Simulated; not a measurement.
**Zinc-blende HgTe**

Level of theory: PBE0-D3(BJ) (plane waves, PAW).

Numerical settings: plane-wave cutoff 460 eV, 8×8×8 k mesh, Fermi–Dirac smearing 0.01 eV, scalar-relativistic PAW data made under PBE.

Cell: relaxed at this level.

| Property | Value |
|---|---|
| volume per atom | 33.62 Å³/atom |
| bulk modulus | 48.1 GPa |
| equilibrium lattice constant a | 6.455 Å |
| band gap | 0.51 eV (on the SCF k mesh) |
| pressure derivative B′ of the bulk modulus | 5.1 |

Measured, for comparison: equilibrium volume per atom 33.70 Å³/atom, lattice constant a 6.46 Å (room temperature, no zero-point or thermal correction; as tabulated in Cava et al. (2013), arXiv:1302.1059); bulk modulus 42.3 GPa (temperature not stated, no zero-point or thermal correction; as tabulated in Toher et al. (2017), arXiv:1611.05714). Computed (rounded) less measured: equilibrium volume per atom -0.2 %, bulk modulus +14 %, lattice constant a -0.1 %.

Spin–orbit coupling is not included; with these elements it can move the gap by several tenths of an eV or more.
